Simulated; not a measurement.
# SiH3Cl (singlet): one geometry, many settings

Aim: run SiH3Cl (singlet) at one geometry under a spread of methods and options, and see what each costs and gives.

Method: the settings change from run to run; program: unnamed code, Gaussian basis.

16 further runs of the same task are left out: 3 for a known fault of the program, 7 that didn't finish, 6 set aside as unsound or not needed.

## (1) What is computed

The geometry is a PBE0/def2-TZVP stationary point (not a proven minimum).

5 atoms, charge 0, spin multiplicity 1.

Atoms are counted from 1 here; the program's logs count them from 0.

Bond lengths: Si1–Cl2 2.054 Å, Si1–H3 1.481 Å, Si1–H4 1.481 Å, Si1–H5 1.481 Å. Angles: Cl2–Si1–H3 108.5°, Cl2–Si1–H4 108.5°, Cl2–Si1–H5 108.5°, H3–Si1–H4 110.4°, H3–Si1–H5 110.4°, H4–Si1–H5 110.4°.

Coordinates:

```tsv
atom	x (Å)	y (Å)	z (Å)
Si1	-1.0725	-0.0077	0.0031
Cl2	0.9812	0.0070	-0.0028
H3	-1.5532	1.3928	0.0066
H4	-1.5346	-0.7149	1.2192
H5	-1.5416	-0.7112	-1.2125
```

## (2) FCI/STO-3G

Input file in.yaml:

```yaml
crystal:
  periodic: [false, false, false]
  atoms:
    - {symbol: Si, position_ang: [-1.072479, -0.007685, 0.003080]}
    - {symbol: Cl, position_ang: [0.981221, 0.007031, -0.002818]}
    - {symbol: H, position_ang: [-1.553167, 1.392849, 0.006592]}
    - {symbol: H, position_ang: [-1.534582, -0.714857, 1.219196]}
    - {symbol: H, position_ang: [-1.541592, -0.711165, -1.212494]}
basis:
  gaussian: {orbitals: STO-3G}
correlation: {method: fci, electrons: valence}
accuracy: high
```

The run is started by

```
$ dft run in.yaml --threads 1 --pin off --events-out ev --progress --plain --max-ram 2393MiB
```

The log of the run:

```text
Functional definition: HF
  name "HF"
  cite "Fock, Z. Phys. 61, 126 (1930) doi:10.1007/BF01340294"
  parent pbe
  exchange = exact_x
  correlation = 0
366 factors; integrals over basis functions are off by at most 6.5e-9 eV
mean field evaluation 1: about -20189.2132 eV, gradient 1.3e1 eV
mean field evaluation 2: about -20189.2259 eV, gradient 1.3e1 eV
mean field evaluation 4: about -20190.0907 eV, gradient 5.0e-1 eV
mean field evaluation 8: about -20190.0919 eV, gradient 1.5e-6 eV
mean field -20190.09187326 eV, -741.9721910065 hartree, gradient 4.6e-8 eV, S^2 0.000000; 0 other end points of the search recorded, 0 dependent functions left out
10 core orbitals not correlated: weight in the atoms' cores, before any rotation towards them, 1.000 or more for the frozen orbitals, at most 0.000 for the correlated occupied ones
reference -20190.09187326 eV, -741.9721910065 hartree; 7, 7 occupied and 4, 4 virtual orbitals, 366 factors
state -20191.90682982 eV, -742.0388894299 hartree
Total energy: -20191.90682982 eV, -742.0388894299 hartree
```

It took 0.54 s on 1 thread of Arm Neoverse V1, shared host.

From the report: 54,692 determinants, symmetry A'.

## (3) MP2 on RHF/cc-pVDZ

Edit in.yaml of step 2 so:

```diff
@@ -9,4 +9,5 @@
 basis:
-  gaussian: {orbitals: STO-3G}
-correlation: {method: fci, electrons: valence}
-accuracy: high
+  gaussian: {orbitals: cc-pVDZ}
+magnetization: {spin_polarized: false}
+correlation: {method: mp2, electrons: all}
+output: {forces: true}
```

Same command.

The log of the run:

```text
Functional definition: HF
  name "HF"
  cite "Fock, Z. Phys. 61, 126 (1930) doi:10.1007/BF01340294"
  parent pbe
  exchange = exact_x
  correlation = 0
505 factors; integrals over basis functions are off by at most 1.0e-3 eV
mean field evaluation 1: about -20413.8741 eV, gradient 1.3e1 eV
mean field evaluation 2: about -20413.8767 eV, gradient 1.3e1 eV
mean field evaluation 4: about -20414.5673 eV, gradient 1.2e0 eV
mean field evaluation 8: about -20414.5743 eV, gradient 2.0e-4 eV
mean field -20414.57427890 eV, -750.2217672543 hartree, gradient 2.5e-6 eV, S^2 0.000000; 0 other end points of the search recorded, 0 dependent functions left out
reference -20414.57427890 eV, -750.2217672543 hartree; 17, 17 occupied and 34, 34 virtual orbitals, 505 factors
second order -6.88129448 eV of doubles, -0.00000000 eV of singles
the calculation of the forces begins
Total energy: -20421.45557338 eV, -750.4746501620 hartree
Atom 0 at    -1.072479    -0.007685     0.003080 Å, force    -0.485797    -0.003492     0.001395 eV/Å
Atom 1 at     0.981221     0.007031    -0.002818 Å, force     0.562608     0.004031    -0.001616 eV/Å
Atom 2 at    -1.553167     1.392849     0.006592 Å, force    -0.025720     0.015766     0.000098 eV/Å
Atom 3 at    -1.534582    -0.714857     1.219196 Å, force    -0.025505    -0.008174     0.013867 eV/Å
Atom 4 at    -1.541592    -0.711165    -1.212494 Å, force    -0.025585    -0.008132    -0.013744 eV/Å
Dipole moment:    -0.293179    -0.002101     0.000842 e Å
```

Wall time 0.78 s (1 thread of Arm Neoverse V1, shared host).

## (4) HF/6-31G*

Edit in.yaml of step 3 so:

```diff
@@ -9,5 +9,5 @@
 basis:
-  gaussian: {orbitals: cc-pVDZ}
+  gaussian: {orbitals: "6-31G*", point_charges: [{charge: 0.50, position_ang: [4.550, -0.617, 0.066]}]}
 magnetization: {spin_polarized: false}
-correlation: {method: mp2, electrons: all}
-output: {forces: true}
+hamiltonian: {xc: hf}
+output: {forces: true, orbitals: {seedname: orbitals}}
```

The command is unchanged.

The log of the run:

```text
Functional definition: HF
  name "HF"
  cite "Fock, Z. Phys. 61, 126 (1930) doi:10.1007/BF01340294"
  parent pbe
  exchange = exact_x
  correlation = 0
425 factors; integrals over basis functions are off by at most 1.1e-3 eV
mean field evaluation 1: about -20412.8969 eV, gradient 1.3e1 eV
mean field evaluation 2: about -20412.9292 eV, gradient 1.3e1 eV
mean field evaluation 4: about -20413.6640 eV, gradient 1.2e0 eV
mean field evaluation 8: about -20413.6720 eV, gradient 4.8e-4 eV
mean field -20413.67203712 eV, -750.1886104802 hartree, gradient 8.4e-6 eV, S^2 0.000000; 0 other end points of the search recorded, 0 dependent functions left out
the calculation of the forces begins
reference -20413.67203712 eV, -750.1886104802 hartree; 17, 17 occupied and 27, 27 virtual orbitals, 425 factors
Total energy: -20413.67203712 eV, -750.1886104802 hartree
Atom 0 at    -1.072479    -0.007685     0.003080 Å, force    -1.166894     0.006008     0.001496 eV/Å
Atom 1 at     0.981221     0.007031    -0.002818 Å, force     0.658999    -0.006910    -0.000448 eV/Å
Atom 2 at    -1.553167     1.392849     0.006592 Å, force     0.196898    -0.274681    -0.000438 eV/Å
Atom 3 at    -1.534582    -0.714857     1.219196 Å, force     0.190103     0.132344    -0.233823 eV/Å
Atom 4 at    -1.541592    -0.711165    -1.212494 Å, force     0.191827     0.131780     0.234460 eV/Å
Dipole moment:    -0.525825     0.006014     0.000315 e Å
```

It took 0.42 s on 1 thread of Arm Neoverse V1, shared host.

## (5) CCSD on RHF/cc-pVDZ

Edit in.yaml of step 4 so:

```diff
@@ -9,5 +9,5 @@
 basis:
-  gaussian: {orbitals: "6-31G*", point_charges: [{charge: 0.50, position_ang: [4.550, -0.617, 0.066]}]}
+  gaussian: {orbitals: cc-pVDZ}
 magnetization: {spin_polarized: false}
-hamiltonian: {xc: hf}
-output: {forces: true, orbitals: {seedname: orbitals}}
+correlation: {method: ccsd, electrons: outside_noble_gas}
+accuracy: high
```

Same command.

The log of the run:

```text
Functional definition: HF
  name "HF"
  cite "Fock, Z. Phys. 61, 126 (1930) doi:10.1007/BF01340294"
  parent pbe
  exchange = exact_x
  correlation = 0
1154 factors; integrals over basis functions are off by at most 3.7e-9 eV
mean field evaluation 1: about -20413.8652 eV, gradient 1.3e1 eV
mean field evaluation 2: about -20413.8740 eV, gradient 1.3e1 eV
mean field evaluation 4: about -20414.5672 eV, gradient 1.2e0 eV
mean field evaluation 8: about -20414.5744 eV, gradient 2.7e-4 eV
mean field evaluation 16: about -20414.5619 eV, gradient 1.3e-1 eV
mean field -20414.57436734 eV, -750.2217705043 hartree, gradient 1.4e-8 eV, S^2 0.000000; 0 other end points of the search recorded, 0 dependent functions left out
10 core orbitals not correlated: weight in the atoms' cores, before any rotation towards them, 1.000 or more for the frozen orbitals, at most 0.000 for the correlated occupied ones
reference -20414.57436734 eV, -750.2217705043 hartree; 7, 7 occupied and 34, 34 virtual orbitals, 1154 factors
second order -6.51570463 eV of doubles, -0.00000000 eV of singles
cycle   1  -7.22625153 eV  change   -7.1e-1 eV  update   5.8e-2
cycle   2  -7.45326157 eV  change   -2.3e-1 eV  update   1.8e-2
cycle   3  -7.46937562 eV  change   -1.6e-2 eV  update   5.0e-3
cycle   4  -7.46767199 eV  change    1.7e-3 eV  update   1.5e-3
cycle   5  -7.46728742 eV  change    3.8e-4 eV  update   3.5e-4
cycle   6  -7.46725610 eV  change    3.1e-5 eV  update   9.5e-5
cycle   7  -7.46725935 eV  change   -3.3e-6 eV  update   2.5e-5
cycle   8  -7.46726384 eV  change   -4.5e-6 eV  update   6.5e-6
cycle   9  -7.46726372 eV  change    1.1e-7 eV  update   2.1e-6
cycle  10  -7.46726356 eV  change    1.7e-7 eV  update   6.1e-7
cycle  11  -7.46726374 eV  change   -1.8e-7 eV  update   1.5e-7
cycle  12  -7.46726373 eV  change    1.3e-8 eV  update   4.1e-8
cycle  13  -7.46726373 eV  change   -2.5e-9 eV  update   2.0e-8
cycle  14  -7.46726374 eV  change   -1.4e-8 eV  update   1.5e-8
cycle  15  -7.46726354 eV  change    2.0e-7 eV  update   8.0e-8
cycle  16  -7.46726352 eV  change    1.4e-8 eV  update   2.0e-8
cycle  17  -7.46726352 eV  change    3.2e-9 eV  update   4.8e-9
cycle  18  -7.46726352 eV  change   3.4e-10 eV  update   1.4e-9
Total energy: -20422.04163086 eV, -750.4961873772 hartree
```

Run time: 1.5 s. Hardware: 1 thread of Arm Neoverse V1, shared host.

From the report: correlation -7.4673 eV; T1 0.008; largest double amplitude 0.03.

## (6) CCSD(T) on RHF/cc-pVDZ

Edit in.yaml of step 5 so:

```diff
@@ -11,3 +11,3 @@
 magnetization: {spin_polarized: false}
-correlation: {method: ccsd, electrons: outside_noble_gas}
-accuracy: high
+correlation: {method: ccsd_t, electrons: valence, diis_vectors: 1}
+output: {forces: true}
```

Launched as before.

The log of the run:

```text
Functional definition: HF
  name "HF"
  cite "Fock, Z. Phys. 61, 126 (1930) doi:10.1007/BF01340294"
  parent pbe
  exchange = exact_x
  correlation = 0
505 factors; integrals over basis functions are off by at most 1.0e-3 eV
mean field evaluation 1: about -20413.8741 eV, gradient 1.3e1 eV
mean field evaluation 2: about -20413.8767 eV, gradient 1.3e1 eV
mean field evaluation 4: about -20414.5673 eV, gradient 1.2e0 eV
mean field evaluation 8: about -20414.5743 eV, gradient 2.0e-4 eV
mean field evaluation 16: about -20414.5743 eV, gradient 2.5e-6 eV
mean field -20414.57427890 eV, -750.2217672543 hartree, gradient 2.5e-6 eV, S^2 0.000000; 0 other end points of the search recorded, 0 dependent functions left out
10 core orbitals not correlated: weight in the atoms' cores, before any rotation towards them, 1.000 or more for the frozen orbitals, at most 0.000 for the correlated occupied ones
reference -20414.57427890 eV, -750.2217672543 hartree; 7, 7 occupied and 34, 34 virtual orbitals, 505 factors
second order -6.51566247 eV of doubles, -0.00000000 eV of singles
cycle   1  -7.22625158 eV  change   -7.1e-1 eV  update   5.8e-2
cycle   2  -7.45326818 eV  change   -2.3e-1 eV  update   1.8e-2
cycle   3  -7.46530946 eV  change   -1.2e-2 eV  update   5.0e-3
cycle   4  -7.46671313 eV  change   -1.4e-3 eV  update   1.5e-3
cycle   5  -7.46654645 eV  change    1.7e-4 eV  update   7.1e-4
cycle   6  -7.46707636 eV  change   -5.3e-4 eV  update   3.0e-4
cycle   7  -7.46716435 eV  change   -8.8e-5 eV  update   1.3e-4
cycle   8  -7.46724391 eV  change   -8.0e-5 eV  update   4.4e-5
cycle   9  -7.46724847 eV  change   -4.6e-6 eV  update   2.1e-5
cycle  10  -7.46726261 eV  change   -1.4e-5 eV  update   1.0e-5
cycle  11  -7.46726554 eV  change   -2.9e-6 eV  update   4.6e-6
perturbative correction -0.14257105 eV, -0.0052393896 hartree
the calculation of the forces begins
Total energy: -20422.18411550 eV, -750.5014235909 hartree
Atom 0 at    -1.072479    -0.007685     0.003080 Å, force    -0.566423    -0.004069     0.001627 eV/Å
Atom 1 at     0.981221     0.007031    -0.002818 Å, force     0.750899     0.005380    -0.002156 eV/Å
Atom 2 at    -1.553167     1.392849     0.006592 Å, force    -0.062141     0.089795     0.000315 eV/Å
Atom 3 at    -1.534582    -0.714857     1.219196 Å, force    -0.060942    -0.045672     0.078247 eV/Å
Atom 4 at    -1.541592    -0.711165    -1.212494 Å, force    -0.061393    -0.045434    -0.078033 eV/Å
Dipole moment:    -0.280623    -0.002011     0.000806 e Å
```

Run time: 1.8 s. Hardware: 1 thread of Arm Neoverse V1, shared host.

From the report: correlation -7.6098 eV; T1 0.008; largest double amplitude 0.03.

## (7) CCSD on RHF/def2-mTZVP

Edit in.yaml of step 6 so:

```diff
@@ -9,5 +9,5 @@
 basis:
-  gaussian: {orbitals: cc-pVDZ}
+  gaussian: {orbitals: def2-mTZVP}
 magnetization: {spin_polarized: false}
-correlation: {method: ccsd_t, electrons: valence, diis_vectors: 1}
+correlation: {method: ccsd, electrons: valence, diis_vectors: 12}
 output: {forces: true}
```

Same command.

The log of the run:

```text
Functional definition: HF
  name "HF"
  cite "Fock, Z. Phys. 61, 126 (1930) doi:10.1007/BF01340294"
  parent pbe
  exchange = exact_x
  correlation = 0
477 factors; integrals over basis functions are off by at most 1.3e-3 eV
mean field evaluation 1: about -20413.7978 eV, gradient 1.3e1 eV
mean field evaluation 2: about -20413.9239 eV, gradient 1.3e1 eV
mean field evaluation 4: about -20414.6781 eV, gradient 1.4e0 eV
mean field evaluation 8: about -20414.6877 eV, gradient 3.9e-3 eV
mean field evaluation 16: about -20414.5161 eV, gradient 1.5e-1 eV
mean field -20414.68769076 eV, -750.2259350631 hartree, gradient 3.3e-6 eV, S^2 0.000000; 0 other end points of the search recorded, 0 dependent functions left out
10 core orbitals not correlated: weight in the atoms' cores, before any rotation towards them, 1.000 or more for the frozen orbitals, at most 0.000 for the correlated occupied ones
reference -20414.68769076 eV, -750.2259350631 hartree; 7, 7 occupied and 36, 36 virtual orbitals, 477 factors
second order -5.98407083 eV of doubles, -0.00000000 eV of singles
cycle   1  -6.55432847 eV  change   -5.7e-1 eV  update   5.6e-2
cycle   2  -6.76843252 eV  change   -2.1e-1 eV  update   1.9e-2
cycle   3  -6.78474602 eV  change   -1.6e-2 eV  update   4.9e-3
cycle   4  -6.78337142 eV  change    1.4e-3 eV  update   1.4e-3
cycle   5  -6.78302714 eV  change    3.4e-4 eV  update   3.3e-4
cycle   6  -6.78300483 eV  change    2.2e-5 eV  update   9.2e-5
cycle   7  -6.78300162 eV  change    3.2e-6 eV  update   2.4e-5
cycle   8  -6.78300429 eV  change   -2.7e-6 eV  update   6.8e-6
the calculation of the forces begins
Total energy: -20421.47069505 eV, -750.4752058729 hartree
Atom 0 at    -1.072479    -0.007685     0.003080 Å, force    -0.375383    -0.002700     0.001078 eV/Å
Atom 1 at     0.981221     0.007031    -0.002818 Å, force     0.365827     0.002621    -0.001051 eV/Å
Atom 2 at    -1.553167     1.392849     0.006592 Å, force     0.003298    -0.015995    -0.000034 eV/Å
Atom 3 at    -1.534582    -0.714857     1.219196 Å, force     0.003089     0.008058    -0.013876 eV/Å
Atom 4 at    -1.541592    -0.711165    -1.212494 Å, force     0.003169     0.008016     0.013883 eV/Å
Dipole moment:    -0.364837    -0.002614     0.001048 e Å
```

Wall time 1.4 s (1 thread of Arm Neoverse V1, shared host).

From the report: correlation -6.7830 eV; T1 0.009; largest double amplitude 0.03.

## (8) All runs side by side

Where basis and cores are those of an earlier RCCSDT(Q)/cc-pVDZ run (-20422.2135 eV), and the state is the same kind, the miss against it is given.

```tsv
level	correlated	functions	energy (eV)	from RCCSDT(Q) (meV)	time
FCI/STO-3G	valence	21	-20191.9068		0.54 s
MP2 on RHF/cc-pVDZ	all	51	-20421.4556		0.78 s
HF/6-31G* (beside a point charge)		44	-20413.6720		0.42 s
CCSD on RHF/cc-pVDZ	outside noble gas	51	-20422.0416	171.9	1.5 s
CCSD(T) on RHF/cc-pVDZ	valence	51	-20422.1841	29.4	1.8 s
CCSD on RHF/def2-mTZVP	valence	53	-20421.4707		1.4 s
```

## (9) Outcome

```
quantity                                      value
    runs                                          6
quickest  HF/6-31G* (beside a point charge), 0.42 s
 slowest              CCSD(T) on RHF/cc-pVDZ, 1.8 s
```

Total energies in different bases, with other cores or another treatment of relativity can't be set against each other. CCSD(T) on RHF/cc-pVDZ took 4 times as long as HF/6-31G* (beside a point charge); the jobs differ in more than the method. Among the correlated runs with a miss given, it spans +29 to +172 meV.
